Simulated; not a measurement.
1T (CdI2-type) PtSe2 was calculated with r²SCAN+rVV10 (plane waves, PAW).

Numerical settings: plane-wave cutoff 500 eV, 12×12×8 k mesh (along the axes of the cell as run), Fermi–Dirac smearing 0.05 eV, scalar-relativistic PAW data made under PBE.

Computed at the level's own relaxed cell.

### Question
Estimate the equilibrium volume per atom, lattice constant a and lattice parameter c that the calculation returns.

### Answer

* **equilibrium volume per atom**: 21.14 Å³/atom
* **lattice constant a**: 3.730 Å
* **lattice parameter c**: 5.263 Å

Measured, for comparison: lattice constant a 3.727 Å (temperature not stated, not corrected to a static lattice; as tabulated in Björkman (2014), arXiv:1406.2436); lattice parameter c 5.074 Å (temperature not stated, zero-point anharmonic expansion removed (computed with revB86b-DF2); no thermal correction; as tabulated in Björkman (2014), arXiv:1406.2436). Computed (rounded) less measured: lattice constant a +0.1 %, lattice parameter c +3.7 %.

Spin–orbit coupling is not included.

Computed values are for the static lattice.
